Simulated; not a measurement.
# LiH2+ (triplet): correlated methods under varied settings at scale of all distances = 1.986

Aim: run LiH2+ (triplet) at one geometry under a spread of methods and options, and see what each costs and gives.

Computed with an electronic-structure code, Gaussian basis. Level: the settings change from run to run.

22 further runs of the same task are left out: 20 that didn't finish, 2 set aside as unsound or not needed. Runs told in other sessions of the task aren't counted.

**1. The geometry**

The geometry derives from a PBE0/def2-TZVP stationary point (not a proven minimum). All distances are scaled together.

3 atoms, charge 1, spin multiplicity 3.

Atoms are counted from 1 here; the program's logs count them from 0.

No contacts short enough for the rule that draws bonds.

Geometry (Å):

```xyz
3
charge 1, multiplicity 3
Li    0.00000    0.00000    0.00000
H     0.00000    0.00000   -4.51347
H     0.00000    0.00000    4.51347
```

**2. CASSCF(2,8)/def2-mTZVP**

Contents of in.yaml:

```yaml
crystal:
  periodic: [false, false, false]
  atoms:
    - {symbol: Li, position_ang: [0.000000, 0.000000, 0.000000]}
    - {symbol: H, position_ang: [0.000000, 0.000000, -4.513465]}
    - {symbol: H, position_ang: [0.000000, 0.000000, 4.513465]}
basis:
  gaussian: {orbitals: def2-mTZVP}
total_charge: 1
magnetization: {spin_polarized: false, initial_magnetization: 2}
hamiltonian: {pseudopotentials: {relativity: none}}
correlation: {active_space: {window: {electrons: 2, orbitals: 8}, states: [{multiplicity: 3, weights: [0.5, 0.5, 0.5, 1]}]}}
accuracy: high
output: {forces: true}
```

Launch:

```sh
$ dft run in.yaml --threads 1 --pin off --events-out ev --progress --plain --max-ram 2393MiB
```

Standard output:

```text
Functional definition: HF
  name "HF"
  cite "Fock, Z. Phys. 61, 126 (1930) doi:10.1007/BF01340294"
  parent pbe
  exchange = exact_x
  correlation = 0
232 factors; integrals over basis functions are off by at most 1.0e-8 eV
mean field evaluation 1: about -223.7573 eV, gradient 4.6e0 eV
mean field evaluation 2: about -223.7573 eV, gradient 4.6e0 eV
mean field evaluation 4: about -224.0258 eV, gradient 1.7e0 eV
mean field evaluation 8: about -224.1156 eV, gradient 5.5e-4 eV
mean field -224.11563917 eV, -8.2360978283 hartree, gradient 2.3e-8 eV, S^2 2.000000; 0 other end points of the search recorded, 0 dependent functions left out
reference -224.11563917 eV, -8.2360978283 hartree; 3, 1 occupied and 11, 13 virtual orbitals, 232 factors
state -224.11403234 eV, -8.2360387785 hartree
state -215.95242047 eV, -7.9361050744 hartree
state -215.95077683 eV, -7.9360446719 hartree
state -212.67430764 eV, -7.8156366499 hartree
the calculation of the forces begins
WARN: the results are in doubt because the forces break the atoms' symmetry
Total energy: -216.27316898 eV, -7.9478923649 hartree
Atom 0 at     0.000000     0.000000     0.000000 Å, force     0.000000     0.000000    -0.040029 eV/Å
Atom 1 at     0.000000     0.000000    -4.513465 Å, force    -0.000000    -0.000000     0.040895 eV/Å
Atom 2 at     0.000000     0.000000     4.513465 Å, force    -0.000000    -0.000000    -0.000866 eV/Å
Dipole moment:    -0.000000    -0.000000    -1.822294 e Å
In doubt: the forces break the atoms' symmetry
```

It took 0.96 s on 1 thread of Arm Neoverse V2, shared host.

From the report: 64 determinants; active occupations (of the averaged states) 0.80, 0.48, 0.40, 0.32, 0.00, 0.00, 0.00, 0.00. The program marks this result as in doubt; its last lines say why.

**3. CCSDT(Q)/B on UHF/x2c-TZVPPall**

Contents of in.yaml:

```yaml
crystal:
  periodic: [false, false, false]
  atoms:
    - {symbol: Li, position_ang: [0.000000, 0.000000, 0.000000]}
    - {symbol: H, position_ang: [0.000000, 0.000000, -4.513465]}
    - {symbol: H, position_ang: [0.000000, 0.000000, 4.513465]}
basis:
  gaussian: {orbitals: x2c-TZVPPall}
total_charge: 1
magnetization: {spin_polarized: true, initial_magnetization: 2}
correlation: {method: ccsdt_q_b, electrons: outside_noble_gas}
```

Launched as before.

Standard output (excerpt; [...] marks lines left out):

```text
Functional definition: HF
  name "HF"
  cite "Fock, Z. Phys. 61, 126 (1930) doi:10.1007/BF01340294"
  parent pbe
[...]
485 factors; integrals over basis functions are off by at most 2.1e-7 eV
[...]
mean field -224.14529928 eV, -8.2371878173 hartree, gradient 1.6e-6 eV, S^2 2.000000; 0 other end points of the search recorded, 0 dependent functions left out
1 core orbitals not correlated: weight in the atoms' cores, before any rotation towards them, 1.000 or more for the frozen orbitals, at most 0.000 for the correlated occupied ones
reference -224.14529928 eV, -8.2371878173 hartree; 2, 0 occupied and 44, 46 virtual orbitals, 485 factors
second order -0.00000253 eV of doubles, -0.00000000 eV of singles
cycle   1  -0.00000342 eV  change   -8.9e-7 eV  update   7.7e-5
[...]
cycle   4  -0.00000392 eV  change   3.1e-11 eV  update   7.7e-8
perturbative correction 0.00000000 eV, 0.0000000000 hartree
Total energy: -224.14530320 eV, -8.2371879613 hartree
Relativity: scalar
```

Wall time 1.4 s (1 thread of Arm Neoverse V2, shared host).

From the report: ⟨S²⟩ of the determinant 2.000 (pure triplet: 2.00); correlation 0.0000 eV; T1 0.000; largest double amplitude 0.00.

**4. HF (ROHF)/6-31G***

Contents of in.yaml:

```yaml
crystal:
  periodic: [false, false, false]
  atoms:
    - {symbol: Li, position_ang: [0.000000, 0.000000, 0.000000]}
    - {symbol: H, position_ang: [0.000000, 0.000000, -4.513465]}
    - {symbol: H, position_ang: [0.000000, 0.000000, 4.513465]}
basis:
  gaussian: {orbitals: "6-31G*"}
total_charge: 1
magnetization: {spin_polarized: false, initial_magnetization: 2}
hamiltonian: {xc: hf}
output: {orbitals: {seedname: orbitals}}
```

Same command.

Standard output:

```text
Functional definition: HF
  name "HF"
  cite "Fock, Z. Phys. 61, 126 (1930) doi:10.1007/BF01340294"
  parent pbe
  exchange = exact_x
  correlation = 0
207 factors; integrals over basis functions are off by at most 1.5e-4 eV
mean field evaluation 1: about -223.7959 eV, gradient 4.5e0 eV
mean field evaluation 2: about -223.7959 eV, gradient 4.5e0 eV
mean field evaluation 4: about -223.9310 eV, gradient 1.8e0 eV
mean field evaluation 8: about -224.0265 eV, gradient 7.4e-4 eV
mean field -224.02645841 eV, -8.2328204960 hartree, gradient 9.8e-6 eV, S^2 2.000000; 0 other end points of the search recorded, 0 dependent functions left out
reference -224.02645841 eV, -8.2328204960 hartree; 3, 1 occupied and 16, 18 virtual orbitals, 207 factors
Total energy: -224.02645841 eV, -8.2328204960 hartree
```

Run time: 0.06 s. Hardware: 1 thread of Arm Neoverse V2, shared host.

**5. FCI/6-31++G****

in.yaml, as its differences from that of step 4:

```diff
@@ -7,6 +7,7 @@
 basis:
-  gaussian: {orbitals: "6-31G*"}
+  gaussian: {orbitals: "6-31++G**"}
 total_charge: 1
 magnetization: {spin_polarized: false, initial_magnetization: 2}
-hamiltonian: {xc: hf}
-output: {orbitals: {seedname: orbitals}}
+correlation: {method: fci, electrons: all}
+accuracy: high
+output: {forces: true}
```

Launched as before.

Standard output (excerpt; [...] marks lines left out):

```text
Functional definition: HF
  name "HF"
  cite "Fock, Z. Phys. 61, 126 (1930) doi:10.1007/BF01340294"
  parent pbe
[...]
510 factors; integrals over basis functions are off by at most 2.7e-9 eV
[...]
mean field -224.04230905 eV, -8.2334029963 hartree, gradient 7.7e-8 eV, S^2 2.000000; 0 other end points of the search recorded, 0 dependent functions left out
[...]
reference -224.04230905 eV, -8.2334029963 hartree; 3, 1 occupied and 28, 30 virtual orbitals, 510 factors
state -224.05434698 eV, -8.2338453819 hartree
[...]
Total energy: -224.05434698 eV, -8.2338453819 hartree
Atom 0 at     0.000000     0.000000     0.000000 Å, force    -0.000000    -0.000000    -0.000000 eV/Å
Atom 1 at     0.000000     0.000000    -4.513465 Å, force    -0.000000    -0.000000     0.005793 eV/Å
Atom 2 at     0.000000     0.000000     4.513465 Å, force     0.000000    -0.000000    -0.005793 eV/Å
Dipole moment:     0.000000    -0.000000    -0.000000 e Å
```

It took 1.1 s on 1 thread of Arm Neoverse V2, shared host.

From the report: 31,062 determinants, symmetry B1u.

**6. CISD/cc-pVTZ**

in.yaml, as its differences from that of step 5:

```diff
@@ -7,7 +7,7 @@
 basis:
-  gaussian: {orbitals: "6-31++G**"}
+  gaussian: {orbitals: cc-pVTZ, fitting: {mean_field: def2-universal-jkfit}}
 total_charge: 1
 magnetization: {spin_polarized: false, initial_magnetization: 2}
-correlation: {method: fci, electrons: all}
-accuracy: high
+correlation: {active_space: {ras: {orbitals: [1, 2, 55], electrons: 4, max_holes: 2, max_particles: 2}, fixed_orbitals: true}}
+scf: {lower_state_search: off}
 output: {forces: true}
```

Launched as before.

Standard output (excerpt; [...] marks lines left out):

```text
Functional definition: HF
  name "HF"
  cite "Fock, Z. Phys. 61, 126 (1930) doi:10.1007/BF01340294"
  parent pbe
[...]
87 factors; integrals over basis functions are off by at most 1.7e0 eV
[...]
mean field -224.13084167 eV, -8.2366565102 hartree, gradient 5.9e-7 eV, S^2 2.000000; 0 other end points of the search recorded, 0 dependent functions left out
reference -224.13084167 eV, -8.2366565102 hartree; 3, 1 occupied and 55, 57 virtual orbitals, 87 factors
state -224.48388221 eV, -8.2496305107 hartree
[...]
Total energy: -224.48388221 eV, -8.2496305107 hartree
Atom 0 at     0.000000     0.000000     0.000000 Å, force     0.000000    -0.000000    -0.000000 eV/Å
Atom 1 at     0.000000     0.000000    -4.513465 Å, force    -0.000000     0.000000     0.010633 eV/Å
Atom 2 at     0.000000     0.000000     4.513465 Å, force    -0.000000     0.000000    -0.010633 eV/Å
Dipole moment:    -0.000000    -0.000000     0.000000 e Å
Checks for a lower state left out: starts, cluster_reference, orbital_swaps, neighbouring_geometries, increment
```

It took 1.8 s on 1 thread of Arm Neoverse V2, shared host; peak memory 0.35 GiB.

From the report: 5,746 determinants.

**7. The runs in one table**

 † marks a result that the program doubts.

```
                                            level         correlated  functions  energy (eV)    time
CASSCF(2,8)/def2-mTZVP (mean of several states) †                            14    -216.2732  0.96 s
                   CCSDT(Q)/B on UHF/x2c-TZVPPall  outside noble gas         47    -224.1453   1.4 s
                                 HF (ROHF)/6-31G*                            19    -224.0265  0.06 s
                                    FCI/6-31++G**                all         31    -224.0543   1.1 s
                                     CISD/cc-pVTZ                all         58    -224.4839   1.8 s
```

**8. Outcome**

```
quantity                     value
    runs                         5
quickest  HF (ROHF)/6-31G*, 0.06 s
 slowest       CISD/cc-pVTZ, 1.8 s
```

**Reading.** Total energies in different bases, with other cores or another treatment of relativity can't be set against each other. CISD/cc-pVTZ took 30 times as long as HF (ROHF)/6-31G*; the jobs differ in more than the method.
